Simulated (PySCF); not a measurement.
Level of theory: TPSSh-D3(BJ)/def2-TZVP // PBE0-D3(BJ)/def2-TZVP run with PySCF.

```python
import json, numpy as np
from pyscf import gto, dft
from fastk import lowrank_exchange
atoms = """
C     -1.028704    -0.201130    -0.066069
C      0.137258     0.426690    -0.180117
C      1.361266    -0.137025     0.278230
N      2.362530    -0.574891     0.642247
H     -1.102238    -1.182439     0.386433
H     -1.939724     0.259215    -0.427003
H      0.209611     1.409581    -0.633720
"""
def scf(charge, spin, dm0=None):
    mol = gto.M(atom=atoms, basis='def2-tzvp', ecp={}, charge=charge, spin=spin, verbose=4, max_memory=3780)
    mf = dft.KS(mol, xc='tpssh').density_fit(auxbasis="def2-universal-jkfit")
    mf.disp = 'd3bj'
    mf.grids.level = 3
    mf.conv_tol = 1e-8
    mf.max_cycle = 60
    mf.kernel(dm0)
    if not mf.converged:
        mf = mf.newton().run(mf.mo_coeff, mf.mo_occ).undo_soscf()
    return mf
mf = scf(0, 0)
lowrank_exchange(mf)  # same exchange matrices as the stock routine, built faster for response steps
e, occ = np.ravel(mf.mo_energy), np.ravel(mf.mo_occ)
ev = 27.211386245988
occupied, empty = np.sort(e[occ > 0]) * ev, np.sort(e[occ == 0]) * ev
print("highest occupied levels (eV):", np.round(occupied[-6:], 3))
print("lowest empty levels (eV):", np.round(empty[:6], 3))
res = dict(converged=bool(mf.converged), energy=mf.e_tot, dispersion=float(mf.get_dispersion()) if mf.do_disp() else 0.0, nlc=bool(mf.do_nlc()), nao=mf.mol.nao, cycles=mf.cycles,
           occupied=occupied[-8:].tolist(), empty=empty[:8].tolist(), dipole=mf.dip_moment().tolist(), s2=float(mf.spin_square()[0]),
           mulliken=mf.mulliken_pop(verbose=3)[1].tolist(), meta_lowdin=mf.mulliken_meta(verbose=3)[1].tolist())
mf.grids = dft.gen_grid.Grids(mf.mol).set(level=2).build()  # coarser grid for the response steps
for singlet, n in ((True, 6), (False, 3)):
    td = mf.TDA(); td.singlet = singlet; td.nstates = n; td.conv_tol = 1e-4; td.kernel(); td.analyze(verbose=3)
    res["singlets" if singlet else "triplets"] = dict(e=(td.e * ev).tolist(), converged=np.ravel(td.converged).tolist(), f=td.oscillator_strength().tolist() if singlet else None)
dm = mf.make_rdm1()
res["vertical"] = []
for charge, spin in [(1, 1)]:
    ion = scf(charge, spin, np.array([dm / 2, dm / 2]) if dm.ndim == 2 else dm.sum(0))
    res["vertical"].append(dict(charge=charge, spin=spin, energy=ion.e_tot, converged=bool(ion.converged), s2=float(ion.spin_square()[0]), homo=float(np.ravel(ion.mo_energy)[np.ravel(ion.mo_occ) > 0].max() * ev)))
json.dump(res, open("result.json", "w"))
```

Output (fastk is a local helper that only speeds up exchange builds; the second block of atomic charges is the meta-Löwdin one):

```
nuclear repulsion = 90.5352156576144
number of shells = 56
number of NR pGTOs = 208
number of NR cGTOs = 142
basis = def2-tzvp
ecp = {}

******** <class 'pyscf.df.df_jk.DFRKS'> ********
method = DFRKS
initial guess = minao
damping factor = 0
level_shift factor = 0
DIIS = <class 'pyscf.scf.diis.CDIIS'>
diis_start_cycle = 1
diis_space = 8
diis_damp = 0
SCF conv_tol = 1e-08
SCF conv_tol_grad = None
SCF max_cycles = 60
direct_scf = False
XC library pyscf.dft.libxc version 7.1.2
    S. Lehtola, C. Steigemann, M. J. T. Oliveira, and M. A. L. Marques,  SoftwareX 7, 1–5 (2018)
XC functionals = tpssh
    V. N. Staroverov, G. E. Scuseria, J. Tao, and J. P. Perdew,  J. Chem. Phys. 119, 12129 (2003)
radial grids:
    Treutler-Ahlrichs [JCP 102, 346 (1995); DOI:10.1063/1.469408] (M4) radial grids

becke partition: Becke, JCP 88, 2547 (1988); DOI:10.1063/1.454033
grids dens level: 3
symmetrized grids: False
small_rho_cutoff = 0
Initial guess from minao.
tot grids = 85680
******** <class 'pyscf.df.df.DF'> ********
auxbasis = def2-universal-jkfit
Calc dispersion correction with DFTD3.
Parameters: xc=tpssh, version=d3bj, atm=False
init E= -171.27045592534
  HOMO = -0.322067248210082  LUMO = -0.125255272713851  gap/eV = 5.35553
cycle= 1 E= -170.866132569471  delta_E= 0.404  |g|= 0.422  |ddm|= 2.16
  HOMO = -0.238833754732874  LUMO = -0.0517116469382159  gap/eV = 5.09185
cycle= 2 E= -170.700634964  delta_E= 0.165  |g|= 0.945  |ddm|= 1.48
  HOMO = -0.267193950232219  LUMO = -0.0610670305328824  gap/eV = 5.60900
cycle= 3 E= -170.901981469833  delta_E= -0.201  |g|= 0.174  |ddm|= 1.12
  HOMO = -0.288793849259292  LUMO = -0.0814606767251433  gap/eV = 5.64182
cycle= 4 E= -170.909145437317  delta_E= -0.00716  |g|= 0.031  |ddm|= 0.122
  HOMO = -0.286371075124151  LUMO = -0.0780652036056821  gap/eV = 5.66829
cycle= 5 E= -170.909298931975  delta_E= -0.000153  |g|= 0.0191  |ddm|= 0.0357
  HOMO = -0.285838938417058  LUMO = -0.0778817207159364  gap/eV = 5.65880
cycle= 6 E= -170.909400710987  delta_E= -0.000102  |g|= 0.00398  |ddm|= 0.0171
  HOMO = -0.28584018318621  LUMO = -0.077886932989415  gap/eV = 5.65870
cycle= 7 E= -170.909404474583  delta_E= -3.76e-06  |g|= 0.000867  |ddm|= 0.00284
  HOMO = -0.285856582977658  LUMO = -0.0778940034793436  gap/eV = 5.65895
cycle= 8 E= -170.909404644019  delta_E= -1.69e-07  |g|= 0.000141  |ddm|= 0.00065
  HOMO = -0.285856746225747  LUMO = -0.0778950552086499  gap/eV = 5.65893
cycle= 9 E= -170.909404649288  delta_E= -5.27e-09  |g|= 2.96e-05  |ddm|= 0.00017
  HOMO = -0.285857835964499  LUMO = -0.0778945394286978  gap/eV = 5.65897
Extra cycle  E= -170.909404648614  delta_E= 6.74e-10  |g|= 6.29e-05  |ddm|= 8.05e-05
converged SCF energy = -170.909404648614
highest occupied levels (eV): [-12.755 -11.037 -10.157  -9.53   -8.953  -7.779]
lowest empty levels (eV): [-2.12   0.081  1.557  1.805  2.21   2.263]
Calc dispersion correction with DFTD3.
Parameters: xc=tpssh, version=d3bj, atm=False
Dipole moment(X, Y, Z, Debye): -3.60107,  1.21006, -1.13707
 ** Mulliken atomic charges  **
charge of    0C =     -0.20795
charge of    1C =     -0.05801
charge of    2C =     -0.20238
charge of    3N =      0.02021
charge of    4H =      0.15122
charge of    5H =      0.14650
charge of    6H =      0.15040
 ** Mulliken atomic charges  **
charge of    0C =     -0.18391
charge of    1C =     -0.13090
charge of    2C =      0.10376
charge of    3N =     -0.21181
charge of    4H =      0.13829
charge of    5H =      0.13580
charge of    6H =      0.14876
tot grids = 60736

******** <class 'pyscf.tdscf.rks.TDA'> for <class 'pyscf.df.df_jk.DFRKS'> ********
nstates = 6 singlet
deg_eia_thresh = 1.000e-03
wfnsym = None
conv_tol = 0.0001
eigh lindep = 1e-12
eigh level_shift = 0
eigh max_cycle = 100

Excitation energies (eV)
[6.12490415 6.59985235 6.99260526 7.12389595 8.2428058  8.27882053]

** Singlet excitation energies and oscillator strengths **
Excited State   1:      6.12490 eV    202.43 nm  f=0.0000
Excited State   2:      6.59985 eV    187.86 nm  f=0.3131
Excited State   3:      6.99261 eV    177.31 nm  f=0.0092
Excited State   4:      7.12390 eV    174.04 nm  f=0.0007
Excited State   5:      8.24281 eV    150.42 nm  f=0.0002
Excited State   6:      8.27882 eV    149.76 nm  f=0.2366

******** <class 'pyscf.tdscf.rks.TDA'> for <class 'pyscf.df.df_jk.DFRKS'> ********
nstates = 3 triplet
deg_eia_thresh = 1.000e-03
wfnsym = None
conv_tol = 0.0001
eigh lindep = 1e-12
eigh level_shift = 0
eigh max_cycle = 100

Excitation energies (eV)
[3.7475347  5.72843849 6.21074874]

** Triplet excitation energies and oscillator strengths **
Excited State   1:      3.74753 eV    330.84 nm  f=0.0000
Excited State   2:      5.72844 eV    216.44 nm  f=0.0000
Excited State   3:      6.21075 eV    199.63 nm  f=0.0000

nuclear repulsion = 90.5352156576144
number of shells = 56
number of NR pGTOs = 208
number of NR cGTOs = 142
basis = def2-tzvp
ecp = {}

******** <class 'pyscf.df.df_jk.DFUKS'> ********
method = DFUKS
initial guess = minao
damping factor = 0
level_shift factor = 0
DIIS = <class 'pyscf.scf.diis.CDIIS'>
diis_start_cycle = 1
diis_space = 8
diis_damp = 0
SCF conv_tol = 1e-08
SCF conv_tol_grad = None
SCF max_cycles = 60
direct_scf = False
number electrons alpha = 14  beta = 13
XC library pyscf.dft.libxc version 7.1.2
    S. Lehtola, C. Steigemann, M. J. T. Oliveira, and M. A. L. Marques,  SoftwareX 7, 1–5 (2018)
XC functionals = tpssh
    V. N. Staroverov, G. E. Scuseria, J. Tao, and J. P. Perdew,  J. Chem. Phys. 119, 12129 (2003)
radial grids:
    Treutler-Ahlrichs [JCP 102, 346 (1995); DOI:10.1063/1.469408] (M4) radial grids

becke partition: Becke, JCP 88, 2547 (1988); DOI:10.1063/1.454033
grids dens level: 3
symmetrized grids: False
small_rho_cutoff = 0
tot grids = 85680
******** <class 'pyscf.df.df.DF'> ********
auxbasis = def2-universal-jkfit
Calc dispersion correction with DFTD3.
Parameters: xc=tpssh, version=d3bj, atm=False
init E= -170.909404648614
  alpha nocc = 14  HOMO = -0.285856511480652  LUMO = -0.0778964093956276
  beta  nocc = 13  HOMO = -0.329014098716226  LUMO = -0.285856511480652

WARN: HOMO -0.285856511480652 >= LUMO -0.285856511480652

cycle= 1 E= -170.4844584555  delta_E= 0.425  |g|= 0.224  |ddm|=  0.4
  alpha nocc = 14  HOMO = -0.640042594612  LUMO = -0.371735934864592
  beta  nocc = 13  HOMO = -0.642031559842216  LUMO = -0.564903745193813
  HOMO = -0.640042594612  LUMO = -0.564903745194  gap/eV = 2.04463
cycle= 2 E= -170.497702884804  delta_E= -0.0132  |g|= 0.205  |ddm|= 0.482
  alpha nocc = 14  HOMO = -0.584463878298568  LUMO = -0.317307865297348
  beta  nocc = 13  HOMO = -0.600947255497356  LUMO = -0.505370079655922
  HOMO = -0.584463878299  LUMO = -0.505370079656  gap/eV = 2.15225
cycle= 3 E= -170.51690731624  delta_E= -0.0192  |g|= 0.054  |ddm|= 0.156
  alpha nocc = 14  HOMO = -0.580524986131578  LUMO = -0.314224435273911
  beta  nocc = 13  HOMO = -0.584070403849934  LUMO = -0.499620523849632
  HOMO = -0.580524986132  LUMO = -0.49962052385  gap/eV = 2.20152
cycle= 4 E= -170.518006151333  delta_E= -0.0011  |g|= 0.0324  |ddm|= 0.0612
  alpha nocc = 14  HOMO = -0.580292637186109  LUMO = -0.310025775949317
  beta  nocc = 13  HOMO = -0.587680869588589  LUMO = -0.496266365342453
  HOMO = -0.580292637186  LUMO = -0.496266365342  gap/eV = 2.28647
cycle= 5 E= -170.518343728523  delta_E= -0.000338  |g|= 0.0281  |ddm|= 0.0329
  alpha nocc = 14  HOMO = -0.580452335268263  LUMO = -0.3100148528186
  beta  nocc = 13  HOMO = -0.586814956905008  LUMO = -0.495841629048346
  HOMO = -0.580452335268  LUMO = -0.495841629048  gap/eV = 2.30237
cycle= 6 E= -170.518722676369  delta_E= -0.000379  |g|= 0.00331  |ddm|= 0.0151
  alpha nocc = 14  HOMO = -0.581127200322588  LUMO = -0.31001167334836
  beta  nocc = 13  HOMO = -0.586568986189895  LUMO = -0.495507812870894
  HOMO = -0.581127200323  LUMO = -0.495507812871  gap/eV = 2.32982
cycle= 7 E= -170.518739677885  delta_E= -1.7e-05  |g|= 0.00208  |ddm|= 0.00572
  alpha nocc = 14  HOMO = -0.581372754353883  LUMO = -0.309896223747618
  beta  nocc = 13  HOMO = -0.586763583311649  LUMO = -0.495451006393811
  HOMO = -0.581372754354  LUMO = -0.495451006394  gap/eV = 2.33805
cycle= 8 E= -170.51874394945  delta_E= -4.27e-06  |g|= 0.00115  |ddm|= 0.00264
  alpha nocc = 14  HOMO = -0.58142614542264  LUMO = -0.309865939921412
  beta  nocc = 13  HOMO = -0.586773947306859  LUMO = -0.495397286442344
  HOMO = -0.581426145423  LUMO = -0.495397286442  gap/eV = 2.34096
cycle= 9 E= -170.518745181647  delta_E= -1.23e-06  |g|= 0.000376  |ddm|= 0.00129
  alpha nocc = 14  HOMO = -0.581410788832639  LUMO = -0.309824029904956
  beta  nocc = 13  HOMO = -0.586765901082397  LUMO = -0.495361316110444
  HOMO = -0.581410788833  LUMO = -0.49536131611  gap/eV = 2.34153
cycle= 10 E= -170.518745422179  delta_E= -2.41e-07  |g|= 0.000152  |ddm|= 0.000695
  alpha nocc = 14  HOMO = -0.581417809485657  LUMO = -0.309839136299306
  beta  nocc = 13  HOMO = -0.586765670605784  LUMO = -0.49537108988179
  HOMO = -0.581417809486  LUMO = -0.495371089882  gap/eV = 2.34145
cycle= 11 E= -170.51874546555  delta_E= -4.34e-08  |g|= 5.25e-05  |ddm|= 0.000327
  alpha nocc = 14  HOMO = -0.581423403467019  LUMO = -0.309842066387493
  beta  nocc = 13  HOMO = -0.586772942720628  LUMO = -0.495374615357232
  HOMO = -0.581423403467  LUMO = -0.495374615357  gap/eV = 2.34151
cycle= 12 E= -170.518745469525  delta_E= -3.98e-09  |g|= 2.01e-05  |ddm|= 0.000102
  alpha nocc = 14  HOMO = -0.581417267792155  LUMO = -0.309838199831791
  beta  nocc = 13  HOMO = -0.586761111252904  LUMO = -0.495368089925147
  HOMO = -0.581417267792  LUMO = -0.495368089925  gap/eV = 2.34152
Extra cycle  E= -170.518745469589  delta_E= -6.36e-11  |g|= 2.26e-05  |ddm|= 3.91e-05
converged SCF energy = -170.518745469589  <S^2> = 0.76466281  2S+1 = 2.0146095
```

Cost: around 3 core-minutes (rough).
